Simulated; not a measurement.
With PBEsol (plane waves, PAW), ZnTe in the zinc blende structure (F-43m) relaxes to a = 6.066 Å. Te has 4 nearest neighbours from 2.63 Å (tetrahedral); Zn has 4 nearest neighbours from 2.63 Å (tetrahedral). Its formation energy from the elements is -0.40 eV/atom, with no fitted shifts.

The Kohn–Sham gap is 1.24 eV (direct). The valence maximum lies at Γ and the conduction minimum at Γ. HSE06 on the same cell gives 2.37 eV. Gap from PBEsol with spin–orbit coupling: 0.96 eV. Electrons at the band edge weigh 0.083 mₑ (isotropic).

The bulk modulus is 503 kbar. The relaxed-ion elastic constants in GPa are C11 = 71.3, C12 = 39.9, C44 = 32.3. The elastic constants imply a Debye temperature near 225 K. Perturbation theory gives ε∞ = 9.07. Born charges are Te -1.97, Zn +1.97 e.

Measured, for comparison: gap (eV) 2.43 [direct; static lattice; as given in Anna Miglio, Véronique Brousseau-Couture, Emile Godbout et al., npj Computational Materials (2020), arXiv:2011.12765] against 1.24 (0.96 with spin–orbit coupling); HSE06 2.37; a (Å) 6.104 [room temperature; as given in Martin Albrecht, Beate Paulus, Hermann Stoll, Physical review. B, Condensed matter (1997), arXiv:cond-mat/9706128] against 6.066; B₀ (GPa) 51.0 [room temperature; as given in Determination of phase transition pressures of ZnTe under quasihydrostatic conditions, doi 10.1007/BF00998350 (1994)] against 50.3. The calculation is for a static lattice.

The cell was relaxed with PBEsol under the symmetry of its start. The references are the lowest solids computed at this level, not always the standard phases. Spin–orbit coupling is left out wherever it is not named.

Potentials: the later of the program's two PAW sets.
